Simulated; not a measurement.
With PBEsol in a plane-wave PAW code, C in the diamond structure (Fd-3m) relaxes to a = 3.554 Å. C has 4 nearest neighbours from 1.54 Å (tetrahedral).

The Kohn–Sham gap is 4.03 eV (indirect). The valence maximum lies at Γ and the conduction minimum on the Γ–X line, 73 % of the way from Γ (6 equivalent valleys).

An equation-of-state fit gives a bulk modulus of 4500 kbar. The relaxed-ion elastic constants in GPa are C11 = 1070, C12 = 140, C44 = 573. The elastic constants imply a Debye temperature near 2230 K.

Measured, for comparison: gap (eV) 5.48 [0 K or low temperature; as given in arXiv:1206.3780] against 4.03; a (Å) 3.553 [static lattice; 0 K; as given in Daniel Mejia-Rodriguez, S. B. Trickey, Physical review. B. (2018), arXiv:1807.09216] against 3.554; B₀ (GPa) 455 [static lattice; 0 K; as given in Daniel Mejia-Rodriguez, S. B. Trickey, Physical review. B. (2018), arXiv:1807.09216] against 450. The calculation is for a static lattice.

The PBEsol relaxation kept the symmetry of its start.

Potentials: the later of the program's two PAW sets.
